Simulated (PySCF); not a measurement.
# C2H6O (ethanol): levels of theory compared

Wanted: a comparison of 5 runs (HF/3-21G, HF/def2-SVP, B3LYP/6-31G*, PBE0/def2-SVP, wB97X/def2-SVPD) of C2H6O (ethanol). 

The results are computed with PySCF 2.14.0.

**Experimental background.**

The OH-stretch overtones were measured at 298 K on vapour in nitrogen at 654 torr, by broadband cavity-enhanced absorption at 1 nm resolution. The fifth overtone (6←0) has two bands, centred at 512.49 and 516.80 nm, and the sixth (7←0) has two at 450.88 and 454.84 nm [3]. The pairs may reflect the trans and gauche conformers. Anharmonicity places these levels roughly 15 to 20 % below the same multiples of the harmonic OH frequency.

In the binding-energy spectrum from electron momentum spectroscopy, the first ionisation band of the gas lies at 10.7 eV and is assigned to the highest occupied orbitals of both conformers [4]. At a resolution of about 1.2 eV it is a value for the conformer mixture, and cannot test the small difference between the two forms.

The lower modes come from ices, so they include a matrix shift of either sign. For ethanol diluted in CO ice at 15 K, infrared transmission gives the CC stretch at 884.7 cm⁻¹, the CH₃ rock at 1084.8 cm⁻¹ and a CH₃ symmetric deformation peak at 1372.1 cm⁻¹ [1].

A band at 1030 cm⁻¹, seen by reflection–absorption infrared spectroscopy at 10 K, is assigned to ν₁₁ of CH₃CH₂¹⁸OH formed in an ice of C₂H₂, ¹⁸O₂ and H [2]. It should be compared only with a calculation for the ¹⁸O species.

Most doubtful is a second peak in CO ice, at 1396.2 cm⁻¹, also tabulated as CH₃ symmetric deformation [1]; CH₂ wagging falls in the same region and may contribute.

Sources

[1] "Infrared spectra of complex organic molecules in astronomically relevant ice matrices. I. Acetaldehyde, ethanol, and dimethyl ether" (2017, arXiv:1712.04796)
[2] "Formation of complex molecules in translucent clouds: Acetaldehyde, vinyl alcohol, ketene, and ethanol via nonenergetic processing of C2H2 ice" (2020, arXiv:2002.06971)
[3] "Absorption cross-sections for the 5th and 6th vibrational overtones in a series of short chained alcohols using incoherent broadband cavity enhanced-absorption spectroscopy (IBBCEAS)" (2024, arXiv:2411.12695)
[4] "Hyperconjugative Effect on the Electronic Wavefunctions of Ethanol" (2008, arXiv:0808.4072)

This is context; the session makes no direct comparison.

## Step 1: The system as given

C2H6O has 9 atoms, charge 0, and is taken as a singlet. As SMILES, `CCO`. Geometry: relaxed at PBE0-D4/def2-TZVP.

Bond lengths: C1–C2 1.513 Å, C2–O3 1.413 Å, C1–H4 1.093 Å, C1–H5 1.092 Å, C1–H6 1.095 Å, C2–H7 1.093 Å, C2–H8 1.099 Å, O3–H9 0.961 Å. Some angles: C1–C2–O3 112.9°, C1–C2–H7 110.3°, C1–C2–H8 110.2°, O3–C2–H7 105.5°, O3–C2–H8 110.8°, C2–C1–H4 110.8°, C2–C1–H5 110.6°, C2–C1–H6 111.1°, C2–O3–H9 108.2°, H7–C2–H8 107.0°.

## Step 2: Energy and gradient at HF/3-21G (run 1)

Contents of input.xyz:

```xyz
9
C2H6O
C     -0.536400     0.571600    -0.468400
C      0.307400    -0.600000    -0.015300
O      1.205500    -0.261400     1.021600
H     -1.182000     0.285400    -1.302900
H      0.097600     1.400900    -0.789000
H     -1.181600     0.928100     0.340800
H      0.932300    -0.956600    -0.837500
H     -0.337800    -1.437600     0.285600
H      0.695000     0.069600     1.765000
```

Contents of calc.py:

```python
import pyscf.grad
from pyscf import gto, scf

molecule = gto.Mole()
molecule.atom = 'input.xyz'
molecule.max_memory = 1860
molecule.verbose = 3
molecule.basis = '3-21g'
molecule.build()

mf = scf.RHF(molecule)
mf.conv_tol = 1e-10
mf.kernel()
if not mf.converged:
    mf = mf.newton().run(mf.mo_coeff, mf.mo_occ)

e_tot = mf.e_tot
print('E = %.10f Eh' % e_tot)
grad = mf.Gradients().kernel()
mf.analyze()
```

Started as:

```
$ OMP_NUM_THREADS=1 python calc.py
```

Standard output:

```text
converged SCF energy = -153.221424005182
[... 13 lines left out ...]
MO #4   energy= -1.35217801970835  occ= 2
[... 6 lines left out ...]
MO #11  energy= -0.518444026010029 occ= 2
[... 6 lines left out ...]
MO #18  energy= 0.345846925813786  occ= 0
[... 6 lines left out ...]
MO #25  energy= 1.0269248793538    occ= 0
[... 6 lines left out ...]
MO #32  energy= 1.38458425777766   occ= 0
[... 6 lines left out ...]
MO #39  energy= 3.40168131919564   occ= 0
[... 10 lines left out ...]
Dipole moment(X, Y, Z, Debye): -2.03851,  0.25973, -0.03631
```

It took 3.3 s on 1 thread of Intel Xeon at 2.50GHz (Skylake/Cascade Lake), shared host; peak memory 0.12 GiB.

## Step 3: Energy and gradient at HF/def2-SVP (run 2)

Contents of calc.py:

```python
import pyscf.grad
from pyscf import gto, scf

molecule = gto.M(
    atom='''
C   -0.536400   0.571600  -0.468400
C    0.307400  -0.600000  -0.015300
O    1.205500  -0.261400   1.021600
H   -1.182000   0.285400  -1.302900
H    0.097600   1.400900  -0.789000
H   -1.181600   0.928100   0.340800
H    0.932300  -0.956600  -0.837500
H   -0.337800  -1.437600   0.285600
H    0.695000   0.069600   1.765000
''',
    max_memory=1860,
    verbose=4,
    spin=0,
    basis='def2-svp',
)

hf = scf.RHF(molecule)
hf.conv_tol = 1e-10
hf.kernel()
if not hf.converged:
    hf = hf.newton().run(hf.mo_coeff, hf.mo_occ)

e_tot = hf.e_tot
print('E = %.10f Eh' % e_tot)
grad = hf.Gradients().kernel()
hf.analyze()
```

Started as:

```
$ OMP_NUM_THREADS=1 python calc.py
```

Standard output:

```text
PySCF version 2.14.0

[... 86 lines left out ...]
MO #2   energy= -11.2754556980714  occ= 2
[... 13 lines left out ...]
MO #16  energy= 0.230054120304378  occ= 0
[... 13 lines left out ...]
MO #30  energy= 0.899329936455755  occ= 0
[... 13 lines left out ...]
MO #44  energy= 1.80538692746928   occ= 0
[... 13 lines left out ...]
MO #58  energy= 2.58773524461507   occ= 0
[... 13 lines left out ...]
MO #72  energy= 4.1835899004399    occ= 0
[... 84 lines left out ...]
Dipole moment(X, Y, Z, Debye): -1.84429,  0.22806, -0.01711
```

Wall time 11 s (1 thread of Intel Xeon at 2.50GHz (Skylake/Cascade Lake), shared host); peak memory 0.14 GiB.

Runs 3 to 4 aren't shown in full; the table further down has their settings and results.

## Step 4: Energy and gradient at wB97X/def2-SVPD (run 5)

Contents of input.py:

```python
import pyscf.grad
from pyscf import gto, dft

molecule = gto.Mole()
molecule.atom = '''
C     -1.013649     1.080167    -0.885148
C      0.580902    -1.133836    -0.028913
O      2.278065    -0.493974     1.930544
H     -2.233656     0.539328    -2.462124
H      0.184437     2.647317    -1.490994
H     -2.232900     1.753855     0.644019
H      1.761792    -1.807712    -1.582646
H     -0.638349    -2.716670     0.539706
H      1.313360     0.131525     3.335367
'''
molecule.basis = 'def2-svpd'
molecule.unit = 'bohr'
molecule.max_memory = 1860
molecule.verbose = 3
molecule.charge = 0
molecule.build()

mf = dft.RKS(molecule)
mf.xc = 'wb97x'
mf.grids.level = 5
mf.conv_tol = 1e-10
mf.kernel()
if not mf.converged:
    mf = mf.newton().run(mf.mo_coeff, mf.mo_occ)

e_tot = mf.e_tot
print('Final energy', e_tot)
grad = mf.Gradients().kernel()
dip = mf.dip_moment()
pop, q = mf.mulliken_pop()
```

Started as:

```
$ OMP_NUM_THREADS=1 python input.py
```

Standard output:

```text
converged SCF energy = -154.896845919073
Final energy -154.89684591907272
[... 8 lines left out ...]
Dipole moment(X, Y, Z, Debye): -1.77509,  0.22355, -0.08202
[... 121 lines left out ...]
charge of    8H =      0.16431
```

Wall time 1.8 min (1 thread of Intel Xeon at 2.50GHz (Skylake/Cascade Lake), shared host); peak memory 1.1 GiB.

## Step 5: The series

| run | level | Cartesian functions | integration grid | energy (Eh) | dipole moment (D) | HOMO energy (eV) | LUMO energy (eV) | wall time |
| --- | --- | --- | --- | --- | --- | --- | --- | --- |
| 1 | HF/3-21G | no | – | -153.221424 | 2.06 | -11.61 | 7.06 | 3.3 s |
| 2 | HF/def2-SVP | no | – | -153.966717 | 1.86 | -11.98 | 4.68 | 11 s |
| 3 | B3LYP/6-31G* (Cartesian functions) | yes | 5 | -155.033976 | 1.66 | -7.15 | 2.12 | 34 s |
| 4 | PBE0/def2-SVP | no | 5 | -154.741938 | 1.65 | -7.57 | 1.76 | 44 s |
| 5 | wB97X/def2-SVPD | no | 5 | -154.896846 | 1.79 | -10.47 | 2.52 | 1.8 min |

## Step 6: Summary of results

| quantity | value |
| --- | --- |
| run 5: total energy | -154.89685 Eh |
| run 5: dipole moment | 1.79 D |
| run 5: HOMO energy | -10.47 eV |
| run 5: LUMO energy | 2.52 eV |
| run 5: HOMO–LUMO gap | 12.99 eV |
| run 5: largest force on an atom | 0.236 eV/Å |

The dipole moment runs from 1.65 D (PBE0/def2-SVP) to 2.06 D (HF/3-21G). The HOMO–LUMO gap runs from 9.27 eV (B3LYP/6-31G*) to 18.67 eV (HF/3-21G). Totals of different functionals can't be ranked against each other. All runs together took 3.3 min, the longest 1.8 min.
